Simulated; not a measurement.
# BSiN (triplet): PBE, BLYP, r2SCAN, B97M-V, PBE0, B3LYP over vertical spin and charge gaps, def2-QZVPP, part 2 of 3

Gaussian basis; def2-QZVPP, all electrons in the functionals.

## Step 13: r2SCAN, charge 0, singlet

in.yaml reads:

```yaml
crystal:
  periodic: [false, false, false]
  atoms:
    - {symbol: B, position_ang: [0.000000, 0.000000, 1.776800]}
    - {symbol: Si, position_ang: [0.000000, 0.000000, -0.085500]}
    - {symbol: N, position_ang: [0.000000, 0.000000, -1.691300]}
basis:
  gaussian: {orbitals: "def2-QZVPP.json"}
magnetization: {spin_polarized: true, initial_magnetization: 0}
hamiltonian: {xc: {name: r2SCAN}}
```

On the command line:

```console
> dft run in.yaml --threads 1 --pin off --events-out ev --progress --plain --max-ram 2393MiB
```

The log of the run (excerpt; [...] marks lines left out):

```text
Functional definition: r2SCAN
  name "r2SCAN"
  cite "Furness, Kaplan, Ning, Perdew & Sun, J. Phys. Chem. Lett. 11, 8208 (2020) doi:10.1021/acs.jpclett.0c02405"
  cite "Furness, Kaplan, Ning, Perdew & Sun, J. Phys. Chem. Lett. 11, 9248 (2020) doi:10.1021/acs.jpclett.0c03077"
  parent r2scan
[...]
717 factors; their error is unknown
[...]
mean field -10035.61520682 eV, -368.8020564663 hartree, gradient 2.3e-5 eV, S^2 1.130785; 27 other end points of the search recorded, 0 dependent functions left out
reference -10035.61522402 eV, -368.8020570983 hartree; 13, 13 occupied and 171, 171 virtual orbitals, 717 factors
Total energy: -10035.61522402 eV, -368.8020570983 hartree
```

Wall time 3.2 min (1 thread of Arm Neoverse V1, shared host); peak memory 0.49 GiB.

From the report: ⟨S²⟩ of the determinant 1.131 (pure singlet: 0.00). The determinant is far from a pure spin state, so its energy mixes those of several spin states (harmless only where they are near-degenerate, as at dissociation).

From charge 0, triplet: +2.0 kcal/mol.

## Step 14: r2SCAN, charge 0, quintet

in.yaml: that of step 13 with these lines changed.

```diff
@@ -8,3 +8,3 @@
   gaussian: {orbitals: "def2-QZVPP.json"}
-magnetization: {spin_polarized: true, initial_magnetization: 0}
+magnetization: {spin_polarized: true, initial_magnetization: 4}
 hamiltonian: {xc: {name: r2SCAN}}
```

Same command.

The log of the run (excerpt; [...] marks lines left out):

```text
Functional definition: r2SCAN
  name "r2SCAN"
  cite "Furness, Kaplan, Ning, Perdew & Sun, J. Phys. Chem. Lett. 11, 8208 (2020) doi:10.1021/acs.jpclett.0c02405"
  cite "Furness, Kaplan, Ning, Perdew & Sun, J. Phys. Chem. Lett. 11, 9248 (2020) doi:10.1021/acs.jpclett.0c03077"
  parent r2scan
[...]
717 factors; their error is unknown
[...]
mean field -10035.07718182 eV, -368.7822844121 hartree, gradient 5.1e-5 eV, S^2 6.019841; 2 other end points of the search recorded, 0 dependent functions left out
reference -10035.07720018 eV, -368.7822850869 hartree; 15, 11 occupied and 169, 173 virtual orbitals, 717 factors
Total energy: -10035.07720018 eV, -368.7822850869 hartree
```

It took 19 s on 1 thread of Arm Neoverse V1, shared host; peak memory 0.33 GiB.

From the report: ⟨S²⟩ of the determinant 6.020 (pure quintet: 6.00).

From charge 0, triplet: +14.4 kcal/mol.

## Step 15: r2SCAN, charge 1, doublet

in.yaml: that of step 14 with these lines changed.

```diff
@@ -8,3 +8,4 @@
   gaussian: {orbitals: "def2-QZVPP.json"}
-magnetization: {spin_polarized: true, initial_magnetization: 4}
+total_charge: 1
+magnetization: {spin_polarized: true, initial_magnetization: 1}
 hamiltonian: {xc: {name: r2SCAN}}
```

Launched as before.

The log of the run (excerpt; [...] marks lines left out):

```text
Functional definition: r2SCAN
  name "r2SCAN"
  cite "Furness, Kaplan, Ning, Perdew & Sun, J. Phys. Chem. Lett. 11, 8208 (2020) doi:10.1021/acs.jpclett.0c02405"
  cite "Furness, Kaplan, Ning, Perdew & Sun, J. Phys. Chem. Lett. 11, 9248 (2020) doi:10.1021/acs.jpclett.0c03077"
  parent r2scan
[...]
717 factors; their error is unknown
[...]
mean field -10026.56179292 eV, -368.4693496421 hartree, gradient 9.3e-6 eV, S^2 1.826315; 13 other end points of the search recorded, 0 dependent functions left out
reference -10026.56180893 eV, -368.4693502304 hartree; 13, 12 occupied and 171, 172 virtual orbitals, 717 factors
Total energy: -10026.56180893 eV, -368.4693502304 hartree
```

Wall time 1.8 min (1 thread of Arm Neoverse V1, shared host); peak memory 0.48 GiB.

From the report: ⟨S²⟩ of the determinant 1.826 (pure doublet: 0.75). The determinant is far from a pure spin state, so its energy mixes those of several spin states (harmless only where they are near-degenerate, as at dissociation).

From charge 0, triplet: +210.8 kcal/mol.

## Step 16: r2SCAN, charge 1, quartet

in.yaml: that of step 15 with these lines changed.

```diff
@@ -9,3 +9,3 @@
 total_charge: 1
-magnetization: {spin_polarized: true, initial_magnetization: 1}
+magnetization: {spin_polarized: true, initial_magnetization: 3}
 hamiltonian: {xc: {name: r2SCAN}}
```

The command is unchanged.

The log of the run (excerpt; [...] marks lines left out):

```text
Functional definition: r2SCAN
  name "r2SCAN"
  cite "Furness, Kaplan, Ning, Perdew & Sun, J. Phys. Chem. Lett. 11, 8208 (2020) doi:10.1021/acs.jpclett.0c02405"
  cite "Furness, Kaplan, Ning, Perdew & Sun, J. Phys. Chem. Lett. 11, 9248 (2020) doi:10.1021/acs.jpclett.0c03077"
  parent r2scan
[...]
717 factors; their error is unknown
[...]
mean field -10025.89427057 eV, -368.4448186483 hartree, gradient 3.2e-6 eV, S^2 3.786287; 10 other end points of the search recorded, 0 dependent functions left out
reference -10025.89428614 eV, -368.4448192205 hartree; 14, 11 occupied and 170, 173 virtual orbitals, 717 factors
Total energy: -10025.89428614 eV, -368.4448192205 hartree
```

Run time: 72 s. Hardware: 1 thread of Arm Neoverse V1, shared host; peak memory 0.45 GiB.

From the report: ⟨S²⟩ of the determinant 3.786 (pure quartet: 3.75).

From charge 0, triplet: +226.1 kcal/mol.

## Step 17: B97M-V, charge 0, triplet

in.yaml: that of step 16 with these lines changed.

```diff
@@ -8,4 +8,3 @@
   gaussian: {orbitals: "def2-QZVPP.json"}
-total_charge: 1
-magnetization: {spin_polarized: true, initial_magnetization: 3}
-hamiltonian: {xc: {name: r2SCAN}}
+magnetization: {spin_polarized: true, initial_magnetization: 2}
+hamiltonian: {xc: {name: B97M-V}}
```

Same command.

The log of the run (excerpt; [...] marks lines left out):

```text
Functional definition: B97M-V
  name "B97M-V"
  cite "Mardirossian & Head-Gordon, J. Chem. Phys. 142, 074111 (2015) doi:10.1063/1.4907719"
  cite "Becke, J. Chem. Phys. 107, 8554 (1997) doi:10.1063/1.475007"
  cite "Vydrov & Van Voorhis, J. Chem. Phys. 133, 244103 (2010) doi:10.1063/1.3521275"
  # Of w^i u^j: cxij and so on, Table III.
[...]
  gx(w, u) = cx00 + cx01*u + cx02*u^2 + (cx10 + cx11*u)*w
[...]
  gos(w, u) = cos00 + cos01*u + cos03*u^3 + cos10*w + cos32*w^3*u^2
[...]
      + integral(e_c_pw_mod_opposite_spin*gos(b97_w_opposite, b97_u_opposite)) + vv10(b, c)
717 factors; their error is unknown
[...]
mean field -10035.50338633 eV, -368.7979471390 hartree, gradient 6.7e-5 eV, S^2 2.415867; 8 other end points of the search recorded, 0 dependent functions left out
reference -10035.50344595 eV, -368.7979493299 hartree; 14, 12 occupied and 170, 172 virtual orbitals, 717 factors
Total energy: -10035.50344595 eV, -368.7979493299 hartree
```

It took 100 s on 1 thread of Arm Neoverse V1, shared host; peak memory 0.48 GiB.

From the report: ⟨S²⟩ of the determinant 2.416 (pure triplet: 2.00).

## Step 18: B97M-V, charge 0, singlet

in.yaml: that of step 17 with these lines changed.

```diff
@@ -8,3 +8,3 @@
   gaussian: {orbitals: "def2-QZVPP.json"}
-magnetization: {spin_polarized: true, initial_magnetization: 2}
+magnetization: {spin_polarized: true, initial_magnetization: 0}
 hamiltonian: {xc: {name: B97M-V}}
```

The command is unchanged.

The log of the run (excerpt; [...] marks lines left out):

```text
Functional definition: B97M-V
  name "B97M-V"
  cite "Mardirossian & Head-Gordon, J. Chem. Phys. 142, 074111 (2015) doi:10.1063/1.4907719"
  cite "Becke, J. Chem. Phys. 107, 8554 (1997) doi:10.1063/1.475007"
  cite "Vydrov & Van Voorhis, J. Chem. Phys. 133, 244103 (2010) doi:10.1063/1.3521275"
  # Of w^i u^j: cxij and so on, Table III.
[...]
  gx(w, u) = cx00 + cx01*u + cx02*u^2 + (cx10 + cx11*u)*w
[...]
  gos(w, u) = cos00 + cos01*u + cos03*u^3 + cos10*w + cos32*w^3*u^2
[...]
      + integral(e_c_pw_mod_opposite_spin*gos(b97_w_opposite, b97_u_opposite)) + vv10(b, c)
717 factors; their error is unknown
[...]
mean field -10035.48697723 eV, -368.7973441157 hartree, gradient 1.7e-5 eV, S^2 0.787160; 20 other end points of the search recorded, 0 dependent functions left out
reference -10035.48703322 eV, -368.7973461735 hartree; 13, 13 occupied and 171, 171 virtual orbitals, 717 factors
Total energy: -10035.48703322 eV, -368.7973461735 hartree
```

Run time: 3.5 min. Hardware: 1 thread of Arm Neoverse V1, shared host; peak memory 0.54 GiB.

From the report: ⟨S²⟩ of the determinant 0.787 (pure singlet: 0.00). The determinant is far from a pure spin state, so its energy mixes those of several spin states (harmless only where they are near-degenerate, as at dissociation).

From charge 0, triplet: +0.4 kcal/mol.

## Step 19: B97M-V, charge 0, quintet

in.yaml: that of step 18 with these lines changed.

```diff
@@ -8,3 +8,3 @@
   gaussian: {orbitals: "def2-QZVPP.json"}
-magnetization: {spin_polarized: true, initial_magnetization: 0}
+magnetization: {spin_polarized: true, initial_magnetization: 4}
 hamiltonian: {xc: {name: B97M-V}}
```

The command is unchanged.

The log of the run (excerpt; [...] marks lines left out):

```text
Functional definition: B97M-V
  name "B97M-V"
  cite "Mardirossian & Head-Gordon, J. Chem. Phys. 142, 074111 (2015) doi:10.1063/1.4907719"
  cite "Becke, J. Chem. Phys. 107, 8554 (1997) doi:10.1063/1.475007"
  cite "Vydrov & Van Voorhis, J. Chem. Phys. 133, 244103 (2010) doi:10.1063/1.3521275"
  # Of w^i u^j: cxij and so on, Table III.
[...]
  gx(w, u) = cx00 + cx01*u + cx02*u^2 + (cx10 + cx11*u)*w
[...]
  gos(w, u) = cos00 + cos01*u + cos03*u^3 + cos10*w + cos32*w^3*u^2
[...]
      + integral(e_c_pw_mod_opposite_spin*gos(b97_w_opposite, b97_u_opposite)) + vv10(b, c)
717 factors; their error is unknown
[...]
mean field -10034.87806800 eV, -368.7749671142 hartree, gradient 5.4e-5 eV, S^2 6.013651; 3 other end points of the search recorded, 0 dependent functions left out
reference -10034.87812834 eV, -368.7749693320 hartree; 15, 11 occupied and 169, 173 virtual orbitals, 717 factors
Total energy: -10034.87812834 eV, -368.7749693320 hartree
```

Run time: 33 s. Hardware: 1 thread of Arm Neoverse V1, shared host; peak memory 0.38 GiB.

From the report: ⟨S²⟩ of the determinant 6.014 (pure quintet: 6.00).

From charge 0, triplet: +14.4 kcal/mol.

## Step 20: B97M-V, charge 1, doublet

in.yaml: that of step 19 with these lines changed.

```diff
@@ -8,3 +8,4 @@
   gaussian: {orbitals: "def2-QZVPP.json"}
-magnetization: {spin_polarized: true, initial_magnetization: 4}
+total_charge: 1
+magnetization: {spin_polarized: true, initial_magnetization: 1}
 hamiltonian: {xc: {name: B97M-V}}
```

The command is unchanged.

The log of the run (excerpt; [...] marks lines left out):

```text
Functional definition: B97M-V
  name "B97M-V"
  cite "Mardirossian & Head-Gordon, J. Chem. Phys. 142, 074111 (2015) doi:10.1063/1.4907719"
  cite "Becke, J. Chem. Phys. 107, 8554 (1997) doi:10.1063/1.475007"
  cite "Vydrov & Van Voorhis, J. Chem. Phys. 133, 244103 (2010) doi:10.1063/1.3521275"
  # Of w^i u^j: cxij and so on, Table III.
[...]
  gx(w, u) = cx00 + cx01*u + cx02*u^2 + (cx10 + cx11*u)*w
[...]
  gos(w, u) = cos00 + cos01*u + cos03*u^3 + cos10*w + cos32*w^3*u^2
[...]
      + integral(e_c_pw_mod_opposite_spin*gos(b97_w_opposite, b97_u_opposite)) + vv10(b, c)
717 factors; their error is unknown
[...]
mean field -10026.44926668 eV, -368.4652143790 hartree, gradient 1.6e-5 eV, S^2 1.756732; 12 other end points of the search recorded, 0 dependent functions left out
reference -10026.44933217 eV, -368.4652167857 hartree; 13, 12 occupied and 171, 172 virtual orbitals, 717 factors
Total energy: -10026.44933217 eV, -368.4652167857 hartree
```

Wall time 2.2 min (1 thread of Arm Neoverse V1, shared host); peak memory 0.5 GiB.

From the report: ⟨S²⟩ of the determinant 1.757 (pure doublet: 0.75). The determinant is far from a pure spin state, so its energy mixes those of several spin states (harmless only where they are near-degenerate, as at dissociation).

From charge 0, triplet: +208.8 kcal/mol.

## Step 21: B97M-V, charge 1, quartet

in.yaml: that of step 20 with these lines changed.

```diff
@@ -9,3 +9,3 @@
 total_charge: 1
-magnetization: {spin_polarized: true, initial_magnetization: 1}
+magnetization: {spin_polarized: true, initial_magnetization: 3}
 hamiltonian: {xc: {name: B97M-V}}
```

Launched as before.

The log of the run (excerpt; [...] marks lines left out):

```text
Functional definition: B97M-V
  name "B97M-V"
  cite "Mardirossian & Head-Gordon, J. Chem. Phys. 142, 074111 (2015) doi:10.1063/1.4907719"
  cite "Becke, J. Chem. Phys. 107, 8554 (1997) doi:10.1063/1.475007"
  cite "Vydrov & Van Voorhis, J. Chem. Phys. 133, 244103 (2010) doi:10.1063/1.3521275"
  # Of w^i u^j: cxij and so on, Table III.
[...]
  gx(w, u) = cx00 + cx01*u + cx02*u^2 + (cx10 + cx11*u)*w
[...]
  gos(w, u) = cos00 + cos01*u + cos03*u^3 + cos10*w + cos32*w^3*u^2
[...]
      + integral(e_c_pw_mod_opposite_spin*gos(b97_w_opposite, b97_u_opposite)) + vv10(b, c)
717 factors; their error is unknown
[...]
mean field -10025.75581748 eV, -368.4397305908 hartree, gradient 2.9e-5 eV, S^2 3.759785; 8 other end points of the search recorded, 0 dependent functions left out
reference -10025.75588210 eV, -368.4397329659 hartree; 14, 11 occupied and 170, 173 virtual orbitals, 717 factors
Total energy: -10025.75588210 eV, -368.4397329659 hartree
```

Run time: 80 s. Hardware: 1 thread of Arm Neoverse V1, shared host; peak memory 0.53 GiB.

From the report: ⟨S²⟩ of the determinant 3.760 (pure quartet: 3.75).

From charge 0, triplet: +224.8 kcal/mol.

## Step 22: PBE0, charge 0, triplet

in.yaml: that of step 21 with these lines changed.

```diff
@@ -8,4 +8,4 @@
   gaussian: {orbitals: "def2-QZVPP.json"}
-total_charge: 1
-magnetization: {spin_polarized: true, initial_magnetization: 3}
-hamiltonian: {xc: {name: B97M-V}}
+magnetization: {spin_polarized: true, initial_magnetization: 2}
+hamiltonian: {xc: {name: PBE0}}
+output: {orbitals: {seedname: orbitals}}
```

The command is unchanged.

The log of the run (excerpt; [...] marks lines left out):

```text
Functional definition: PBE0
  name "PBE0"
  cite "Adamo & Barone, J. Chem. Phys. 110, 6158 (1999) doi:10.1063/1.478522"
  cite "Perdew, Burke & Ernzerhof, Phys. Rev. Lett. 77, 3865 (1996) doi:10.1103/PhysRevLett.77.3865"
  parent pbe
[...]
737 factors; their error is unknown
[...]
mean field -10031.27231427 eV, -368.6424581089 hartree, gradient 3.3e-5 eV, S^2 2.525349; 7 other end points of the search recorded, 0 dependent functions left out
reference -10031.27234622 eV, -368.6424592828 hartree; 14, 12 occupied and 170, 172 virtual orbitals, 737 factors
Total energy: -10031.27234622 eV, -368.6424592828 hartree
```

Run time: 29 s. Hardware: 1 thread of Arm Neoverse V1, shared host; peak memory 0.35 GiB.

From the report: ⟨S²⟩ of the determinant 2.525 (pure triplet: 2.00). The determinant is far from a pure spin state, so its energy mixes those of several spin states (harmless only where they are near-degenerate, as at dissociation).

(Continued in part 3 of 3.)
